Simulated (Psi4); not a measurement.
# H2O (SMILES O): M06-L/aug-cc-pVTZ

Aim: the vertical singlet–triplet gap of H2O at M06-L/aug-cc-pVTZ, from 2 runs. 

Program for the calculation: Psi4 1.11.

1 further run of the same task is left out (it didn't finish).

**Experimental background.**

From NIST CCCBDB, for the gas: dipole moment 1.85 D.

How close the calculation comes is told below.

### 1 The system as given

H2O: 3 atoms, total charge 0, spin state singlet. As SMILES, `O`. The coordinates come from a PBE0-D4/def2-TZVP relaxation.

Bond lengths: O1–H2 0.960 Å, O1–H3 0.960 Å. Angles: H2–O1–H3 105.1°.

### 2 Energy and forces at M06-L/aug-cc-pVTZ

The input, h2o.py:

```python
import psi4

psi4.set_memory(1600000000)
psi4.set_num_threads(1)
psi4.core.set_output_file('psi4.out', False)

mol = psi4.geometry("""
O     -0.57202010     0.37832317    -0.26569549
H      0.88155724     1.03632581     0.59583065
H     -0.30953714    -1.41464898    -0.33013515
units bohr
symmetry c1
no_reorient
no_com
""")

psi4.set_options({
    'basis': 'aug-cc-pVTZ',
    'puream': True,
    'e_convergence': 1e-09,
    'd_convergence': 1e-08,
    'scf_type': 'pk',
    'dft_radial_points': 99,
    'dft_spherical_points': 590,
})

e_tot, wfn = psi4.gradient('m06-l', molecule=mol, return_wfn=True)
psi4.oeprop(wfn, 'MAYER_INDICES', 'MULLIKEN_CHARGES', 'QUADRUPOLE')
print('gradient / Eh bohr^-1')
print(e_tot.np.round(6))
print(f'energy = {wfn.energy():.10f} Eh')
```

Command:

```console
$ python h2o.py
```

psi4.out, shortened:

```text
[...]
  Running in c1 symmetry.
[...]
  Nuclear repulsion =    9.171300737834470
[...]
  Multiplicity = 1
[...]
  Nalpha       = 5
  Nbeta        = 5
[...]
    Number of basis functions: 92
[...]
   @RKS iter   1:   -76.25429360881603   -1.91003e-01   8.06358e-03 ADIIS/DIIS
[...]
   @RKS iter  10:   -76.44475018771310   -2.77112e-12   1.56108e-09 DIIS
[...]
    Orbital Energies [Eh]
    ---------------------
    Doubly Occupied:
       1A    -18.976827     2A     -0.989707     3A     -0.497562
       4A     -0.354974     5A     -0.276263
[...]
  @RKS Final Energy:   -76.44475018771310
   => Energetics <=
    Nuclear Repulsion Energy =              9.1713007378344695
    One-Electron Energy =                -123.0104172143680330
    Two-Electron Energy =                  46.7156559942587535
    DFT Exchange-Correlation Energy =      -9.3212897054382875
    Empirical Dispersion Energy =           0.0000000000000000
    VV10 Nonlocal Energy =                  0.0000000000000000
    Total Energy =                        -76.4447501877130975
[...]
  -Total Gradient:
     Atom            X                  Y                   Z
    ------   -----------------  -----------------  -----------------
       1        0.000966177505    -0.000677169477     0.000444384914
       2        0.000266246701     0.001850977346     0.000356945648
       3       -0.001230900746    -0.001174788962    -0.000800619888
[...]
 Multipole Moments:
 ------------------------------------------------------------------------------------
     Multipole            Electronic (a.u.)      Nuclear  (a.u.)        Total (a.u.)
 ------------------------------------------------------------------------------------
 L = 1.  Multiply by 2.5417464519 to convert [e a0] to [Debye]
 Dipole X            :          4.5533035           -4.0041407            0.5491628
 Dipole Y            :         -3.0114764            2.6482622           -0.3632142
 Dipole Z            :          2.1149460           -1.8598684            0.2550776
 Magnitude           :                                                    0.7060941
 L = 2.  Multiply by 1.3450342976 to convert [e a0^2] to [Debye ang]
 Quadrupole XX       :         -8.6135556            3.4906124           -5.1229432
 Quadrupole XY       :          1.1554626           -0.3798007            0.7756618
[...]
  Mulliken Charges: (a.u.)
   Center  Symbol    Alpha    Beta     Spin     Total
       1     O     4.37443  4.37443  0.00000 -0.74886
       2     H     0.31276  0.31276  0.00000  0.37447
       3     H     0.31281  0.31281  0.00000  0.37439
   Total alpha =  5.00000, Total beta =  5.00000, Total charge =  0.00000
  Mayer Bond Indices:
[...]
```

The script printed:

```text
gradient / Eh bohr^-1
[[ 0.000966 -0.000677  0.000444]
 [ 0.000266  0.001851  0.000357]
 [-0.001231 -0.001175 -0.000801]]
energy = -76.4447501877 Eh
```

Run time: 13 s. Hardware: 1 thread of Intel Xeon 6975P-C (Granite Rapids), shared host; peak memory 0.93 GiB.

### 3 The triplet, same level

The input, run.py:

```python
import psi4

psi4.set_memory('1600 MB')
psi4.set_num_threads(1)
psi4.core.set_output_file('run.log', False)

mol = psi4.geometry("""
0 3
O
H 1 0.959561
H 1 0.959519 2 105.05009
symmetry c1
""")

options = {'basis': 'aug-cc-pVTZ', 'reference': 'uks', 'puream': True, 'e_convergence': 1e-09, 'd_convergence': 1e-08, 'scf_type': 'pk', 'dft_radial_points': 99, 'dft_spherical_points': 590, 'maxiter': 100}
psi4.set_options(options)

E, wfn = psi4.gradient("M06-L", return_wfn=True)
psi4.oeprop(wfn, "DIPOLE", "LOWDIN_CHARGES", "MAYER_INDICES")
print('gradient / Eh bohr^-1')
print(E.np.round(6))
print(f'energy = {wfn.energy():.10f} Eh')
```

Command:

```console
$ python run.py
```

run.log, shortened:

```text
[...]
  Running in c1 symmetry.
[...]
  Nuclear repulsion =    9.171301060888933
[...]
  Multiplicity = 3
[...]
  Nalpha       = 6
  Nbeta        = 4
[...]
    Number of basis functions: 92
[...]
   @UKS iter   1:   -76.14085282562482   -7.75617e-02   3.13383e-03 ADIIS/DIIS
[...]
   @UKS iter  13:   -76.17266741942757   -2.71427e-12   4.50254e-09 DIIS
[...]
   @S^2 Observed:                2.003928757E+00
[...]
  @UKS Final Energy:   -76.17266741942757
   => Energetics <=
    Nuclear Repulsion Energy =              9.1713010608889327
    One-Electron Energy =                -120.9433781311247458
    Two-Electron Energy =                  44.7613499826629635
    DFT Exchange-Correlation Energy =      -9.1619403318547157
    Empirical Dispersion Energy =           0.0000000000000000
    VV10 Nonlocal Energy =                  0.0000000000000000
    Total Energy =                        -76.1726674194275688
[...]
  -Total Gradient:
     Atom            X                  Y                   Z
    ------   -----------------  -----------------  -----------------
       1       -0.078088403875    -0.059842333182    -0.000000000000
       2       -0.003037952417     0.084787372600     0.000000000000
       3        0.081112142876    -0.024956018506     0.000000000000
[...]
 Multipole Moments:
 ------------------------------------------------------------------------------------
     Multipole            Electronic (a.u.)      Nuclear  (a.u.)        Total (a.u.)
 ------------------------------------------------------------------------------------
 L = 1.  Multiply by 2.5417464519 to convert [e a0] to [Debye]
 Dipole X            :          1.3126649           -0.7711998            0.5414651
 Dipole Y            :          1.0065246           -0.5912620            0.4152627
 Dipole Z            :          0.0000000            0.0000000            0.0000000
 Magnitude           :                                                    0.6823691
[...]
```

The script printed:

```text
gradient / Eh bohr^-1
[[-0.078088 -0.059842 -0.      ]
 [-0.003038  0.084787  0.      ]
 [ 0.081112 -0.024956  0.      ]]
energy = -76.1726674194 Eh
```

Wall time 22 s (1 thread of Intel Xeon 6975P-C (Granite Rapids), shared host); peak memory 0.93 GiB.

### 4 What came out

At M06-L/aug-cc-pVTZ:

| quantity | value |
| --- | --- |
| singlet: total energy | -76.44475 Eh |
| singlet: dipole moment | 1.79 D |
| singlet: HOMO energy | -7.52 eV |
| singlet: LUMO energy | -0.57 eV |
| singlet: HOMO–LUMO gap | 6.95 eV |
| singlet: largest force on an atom | 0.098 eV/Å |
| triplet: total energy | -76.17267 Eh |
| triplet: dipole moment | 1.73 D |
| triplet: HOMO energy (highest over α and β) | -2.71 eV |
| triplet: ⟨S²⟩ | 2.004 |
| triplet: largest force on an atom | 5.059 eV/Å |
| vertical energy of the triplet above the singlet | 7.404 eV |

**Reading.** At this shape the triplet lies 7.40 eV (171 kcal/mol) above the singlet. Mulliken charges (singlet) run from -0.75 on O1 to +0.37 on H2; in a basis this large or diffuse they mean little. At M06-L/aug-cc-pVTZ: Experiment gives 1.85 D for the dipole moment (NIST CCCBDB), so the computed value is 0.06 D (3.0 %) too low.
